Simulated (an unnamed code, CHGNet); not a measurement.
Lattice constant a of tetradymite Bi2Se3: levels of theory against measurement

Reference value: 4.143 Å (measured, temperature not stated, no zero-point or thermal correction; as tabulated in Luo et al. (2012), arXiv:1308.1523).

```json
[
 {"level (code)": "CHGNet 0.3.0", "value (Å)": "4.334", "difference (%)": "+4.61"},
 {"level (code)": "PBE (unnamed code)", "value (Å)": "4.190", "difference (%)": "+1.13"},
 {"level (code)": "rVV10 (unnamed code)", "value (Å)": "4.232", "difference (%)": "+2.15"},
 {"level (code)": "r²SCAN-D4 (unnamed code)", "value (Å)": "4.149", "difference (%)": "+0.14"},
 {"level (code)": "HSE06-D3(BJ) (unnamed code)", "value (Å)": "4.090", "difference (%)": "-1.28"}
]
```

Leaving aside CHGNet 0.3.0 (doubt noted below): The reference's temperature isn't stated, so close values are not ranked against it. Off by more than 1.25 %, or 1.75 % on the side where a correction would as a rule narrow the miss (bounds picked here): rVV10 (+2.15 %).

The measured value isn't corrected to a static lattice, so vibrations enter the comparison.  Density-functional levels without +SOC have no spin–orbit coupling. CHGNet 0.3.0: the cell has another shape than the first-principles one, perhaps another minimum in the same group. PBE: for a layered or molecular solid the relaxed cell lies over 5 % above the published volume, where the minimum can be shallow. PBE: the cell comes from a level without a dispersion term, which matters for the spacing of layers, chains or molecules. Cutoffs and k meshes differ between the levels. The unnamed code's density-functional and Hartree–Fock values are scalar-relativistic unless marked +SOC, with PAW data made under PBE.

Machine-learned potentials (CHGNet 0.3.0) are trained on DFT data: a solid inside that data is no test of them.

Differences are worked out from the printed values.

The unnamed code is a program for electronic structure.
